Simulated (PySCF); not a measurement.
# NH (imidogen) at UCAM-B3LYP/aug-cc-pVTZ

What is the vertical ionisation energy of NH (imidogen) at UCAM-B3LYP/aug-cc-pVTZ? The job is set up through a Python script.

The calculation is run with PySCF 2.14.0.

3 further runs of the same task are left out: 3 set aside as unsound or not needed. Runs told in other sessions of the task aren't counted.

**What is known from experiment.**

Q: What is the bond length?
A: The isotope-independent Born–Oppenheimer equilibrium distance is 103.606721 ± 0.000013 pm, derived from a Dunham analysis of rotational and ro-vibrational data for NH, ¹⁵NH, ND and ¹⁵ND [1].

Q: What are the rotational constants of ¹⁵ND?
A: Millimetre and submillimetre-wave spectroscopy of a discharge in ¹⁵N₂, D₂ and argon, in a cell cooled by liquid nitrogen, gives B₀ = 261083.4809 ± 0.0096 MHz and B₁ = 253597.797 ± 0.024 MHz, with 1σ statistical errors [1]. Zero-point motion places B₀ about 1.4 % below the equilibrium constant, as half the step from B₀ to B₁ shows.

Q: How large is the spin-spin splitting?
A: For ¹⁵ND in v = 0, the same spectra give the electron spin-spin parameter λ₀ = 27544.852 ± 0.022 MHz [1]; the zero-field splitting D is 2λ.

Q: What are the hyperfine constants?
A: In v = 0 of ¹⁵ND, the Fermi contact constants b_F are −26.519 ± 0.020 MHz for ¹⁵N and −10.062 ± 0.021 MHz for D, and the dipolar constants c are 95.154 ± 0.056 MHz and 14.236 ± 0.078 MHz [1]. The deuterium quadrupole coupling eQq is 0.271 ± 0.093 MHz [1], so its 1σ error is about a third of the value.

Q: Where does NH emit?
A: A peak at 336.0 nm in the optical emission of an Ar/H₂/N₂ hollow cathode discharge is attributed, with reference to earlier work, to the A ³Π–X ³Σ⁻ band [2]. It is the position of an emission band, not a vertical excitation energy.

Sources

[1] "The rotational spectrum of $^{15}$ND. Isotopic-independent Dunham-type analysis of the imidogen radical" (2018, arXiv:1811.02370)
[2] "Generation of Ammonia in a Pulsed Hollow Cathode Discharge Operated in an Ar/H2/N2 Gas Mixture Detected by Fourier Transform Infrared" (2024, doi:10.1021/acssuschemeng.4c08054)

The runs below aren't set against these values.

## Step 1: The system as given

NH: 2 atoms, total charge 0, spin state triplet. SMILES: `[NH]`. The bond length is the measured one.

Bond lengths: N1–H2 1.036 Å.

## Step 2: A single-point energy at UCAM-B3LYP/aug-cc-pVTZ

Input file run.py:

```python
from pyscf import gto, dft

mol = gto.M(
    atom=[
    ('N', (0.000000, 0.000000, 0.000000)),
    ('H', (0.000000, 0.000000, 1.036210)),
],
    verbose=3,
    charge=0,
    basis='aug-cc-pvtz',
    spin=2,
    max_memory=1860,
)

mf = dft.UKS(mol)
mf.xc = 'cam-b3lyp'
mf.grids.level = 5
mf.conv_tol = 1e-10
mf.kernel()
if not mf.converged:
    mf = mf.newton().run(mf.mo_coeff, mf.mo_occ)

e_final = mf.e_tot
print(f'total energy: {e_final:.8f} hartree')
```

Started as:

```
$ OMP_NUM_THREADS=1 python run.py
```

Log:

```text
WARN: HOMO -0.23500392754339 >= LUMO -0.23500392754341

converged SCF energy = -55.2190715845372  <S^2> = 2.0057275  2S+1 = 3.0038159
total energy: -55.21907158 hartree
```

It took 6 s on 1 thread of Arm Neoverse V1, shared host; peak memory 0.32 GiB.

## Step 3: The doublet cation

Input file input.py:

```python
from pyscf import gto, dft

molecule = gto.Mole()
molecule.atom = '''
N      0.000000     0.000000     0.000000
H      0.000000     0.000000     1.958153
'''
molecule.basis = 'aug-cc-pvtz'
molecule.max_memory = 1860
molecule.charge = 1
molecule.verbose = 3
molecule.unit = 'bohr'
molecule.spin = 1
molecule.build()

myscf = dft.UKS(molecule)
myscf.xc = 'cam-b3lyp'
myscf.grids.level = 5
myscf.conv_tol = 1e-10
myscf.kernel()
if not myscf.converged:
    myscf = myscf.newton().run(myscf.mo_coeff, myscf.mo_occ)

e_final = myscf.e_tot
print('E(%s) = %.9f' % ('CAM-B3LYP', e_final))
```

Started as:

```
$ OMP_NUM_THREADS=1 python input.py
```

Log:

```text
WARN: HOMO -0.235003932530713 >= LUMO -0.235003932530715

converged SCF energy = -54.7140998827119  <S^2> = 0.75235812  2S+1 = 2.0023567
E(CAM-B3LYP) = -54.714099883
```

It took 6 s on 1 thread of Arm Neoverse V1, shared host; peak memory 0.32 GiB.

## Step 4: What came out

Level: UCAM-B3LYP/aug-cc-pVTZ.

| quantity | value |
| --- | --- |
| triplet NH: total energy | -55.21907 Eh |
| triplet NH: dipole moment | 1.56 D |
| triplet NH: HOMO energy (highest over α and β) | -11.23 eV |
| triplet NH: LUMO energy (lowest over α and β) | -1.69 eV |
| triplet NH: ⟨S²⟩ | 2.006 |
| doublet cation: total energy | -54.71410 Eh |
| doublet cation: HOMO energy (highest over α and β) | -24.11 eV |
| doublet cation: LUMO energy (lowest over α and β) | -16.29 eV |
| doublet cation: ⟨S²⟩ | 0.752 |
| vertical ionisation energy (to the doublet cation) | 13.741 eV |

**Reading.** The vertical ionisation energy comes to 13.74 eV (317 kcal/mol).
